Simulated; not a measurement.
**AlNH3 (quartet): trial inputs and their diagnosis at distance Al1–H4 along a hydrogen transfer = 2.132 Å**

3 inputs are run for AlNH3 (quartet) as typed; the log has to tell whether the result can be used and what must change.

The runs use an electronic-structure code, Gaussian basis; the settings change from run to run.

### Step 1. What is computed

The geometry derives from fragments relaxed apart (PBE0/def2-TZVP) and kept rigid, so it is no stationary point. A hydrogen atom is moved between rigid fragments.

5 atoms, charge 0, spin multiplicity 4.

Atoms are counted from 1 here; the program's logs count them from 0.

Bond lengths: Al1–H2 1.586 Å, Al1–H3 1.586 Å, H4–N5 1.259 Å. Angles: H2–Al1–H3 120.0°.

### Step 2. Input 1

in.yaml reads:

```yaml
crystal:
  periodic: [false, false, false]
  atoms:
    - {symbol: Al, position_ang: [-1.091683, 0.000000, 0.000000]}
    - {symbol: H, position_ang: [-1.884607, 1.373384, 0.000000]}
    - {symbol: H, position_ang: [-1.884607, -1.373384, 0.000000]}
    - {symbol: H, position_ang: [1.040317, 0.000000, 0.000000]}
    - {symbol: N, position_ang: [2.299317, 0.000000, 0.000000]}
basis:
  gaussian: {orbitals: def2-TZVP}
magnetization: {spin_polarized: false, initial_magnetization: 3}
correlation: {active_space: {ras: {orbitals: [4, 3, 73], electrons: 11, max_holes: 2, max_particles: 2}, fixed_orbitals: true}}
output: {forces: true}
```

Command:

```
dft run in.yaml --threads 1 --pin off --events-out ev --progress --plain --max-ram 2393MiB
```

The program printed:

```text
Functional definition: HF
  name "HF"
  cite "Fock, Z. Phys. 61, 126 (1930) doi:10.1007/BF01340294"
  parent pbe
  exchange = exact_x
  correlation = 0
573 factors; integrals over basis functions are off by at most 1.1e-3 eV
mean field evaluation 1: about -8107.2304 eV, gradient 1.1e1 eV
mean field evaluation 2: about -8107.2331 eV, gradient 1.1e1 eV
mean field evaluation 4: about -8108.2462 eV, gradient 1.7e0 eV
mean field evaluation 8: about -8108.2783 eV, gradient 2.0e-1 eV
mean field -8108.27923205 eV, -297.9737657886 hartree, gradient 8.6e-6 eV, S^2 3.750000; 0 other end points of the search recorded, 0 dependent functions left out
reference -8108.27923205 eV, -297.9737657886 hartree; 13, 10 occupied and 73, 76 virtual orbitals, 573 factors
Error: with the densities for the forces the run needs 3.23 GiB of the host's memory, and 2.33 GiB are given
refused for memory
```

It took 0.48 s on 1 thread of Arm Neoverse V2, shared host.

Diagnosis: The program refused it for memory. The method needs more than --max-ram allows. Cure: a smaller space or basis, or more memory.

### Step 3. Input 2

in.yaml reads:

```yaml
crystal:
  periodic: [false, false, false]
  atoms:
    - {symbol: Al, position_ang: [-1.091683, 0.000000, 0.000000]}
    - {symbol: H, position_ang: [-1.884607, 1.373384, 0.000000]}
    - {symbol: H, position_ang: [-1.884607, -1.373384, 0.000000]}
    - {symbol: H, position_ang: [1.040317, 0.000000, 0.000000]}
    - {symbol: N, position_ang: [2.299317, 0.000000, 0.000000]}
basis:
  gaussian: {orbitals: cc-pVDZ}
magnetization: {spin_polarized: false, initial_magnetization: 3}
correlation: {method: fic_mrcisd_q, electrons: outside_noble_gas}
scf: {lower_state_search: off}
output: {forces: true}
```

Launched as before.

The program printed:

```text
Error: this correlation method needs an active space: name one as the reference
```

Run time: 0.03 s. Hardware: 1 thread of Arm Neoverse V2, shared host.

Diagnosis: The run was refused. This method needs an active space and has none. Fix: add an active_space block.

### Step 4. Input 3

in.yaml reads:

```yaml
crystal:
  periodic: [false, false, false]
  atoms:
    - {symbol: Al, position_ang: [-1.091683, 0.000000, 0.000000]}
    - {symbol: H, position_ang: [-1.884607, 1.373384, 0.000000]}
    - {symbol: H, position_ang: [-1.884607, -1.373384, 0.000000]}
    - {symbol: H, position_ang: [1.040317, 0.000000, 0.000000]}
    - {symbol: N, position_ang: [2.299317, 0.000000, 0.000000]}
basis:
  gaussian: {orbitals: cc-pVDZ}
magnetization: {spin_polarized: false, initial_magnetization: 3}
correlation: {active_space: {ras: {orbitals: [4, 3, 34], electrons: 8, max_holes: 2, max_particles: 2}, fixed_orbitals: true}}
scf: {lower_state_search: off}
output: {forces: true}
```

The command is unchanged.

The program printed:

```text
Functional definition: HF
  name "HF"
  cite "Fock, Z. Phys. 61, 126 (1930) doi:10.1007/BF01340294"
  parent pbe
  exchange = exact_x
  correlation = 0
these checks for a lower state are left out or cut short: starts, cluster_reference, orbital_swaps, neighbouring_geometries, increment
446 factors; integrals over basis functions are off by at most 1.4e-3 eV
mean field evaluation 1: about -8106.7869 eV, gradient 1.0e1 eV
mean field evaluation 2: about -8106.8076 eV, gradient 1.0e1 eV
mean field evaluation 4: about -8107.6577 eV, gradient 1.6e0 eV
mean field evaluation 8: about -8107.7006 eV, gradient 2.1e-1 eV
mean field evaluation 16: about -8107.7013 eV, gradient 2.9e-6 eV
mean field -8107.70134671 eV, -297.9525288941 hartree, gradient 2.9e-6 eV, S^2 3.750000; 0 other end points of the search recorded, 0 dependent functions left out
reference -8107.70134671 eV, -297.9525288941 hartree; 13, 10 occupied and 34, 37 virtual orbitals, 446 factors
Error: 8 electrons in 41 orbitals form no window around the highest filled level of the reference
```

Run time: 0.21 s. Hardware: 1 thread of Arm Neoverse V2, shared host.

Diagnosis: The run stopped with an error. The electron count of the restricted space is wrong. Fix: count the correlated electrons again.

### Step 5. Summary

```tsv
input	level	ended	cause	time
1	CISD/def2-TZVP	out of memory	the method needs more than --max-ram allows	0.48 s
2	'fic_mrcisd_q'/cc-pVDZ	refused	this method needs an active space and has none	0.03 s
3	CISD/cc-pVDZ	stopped by an error	the electron count of the restricted space is wrong	0.21 s
```

1 out of memory, 1 refused, 1 stopped by an error.
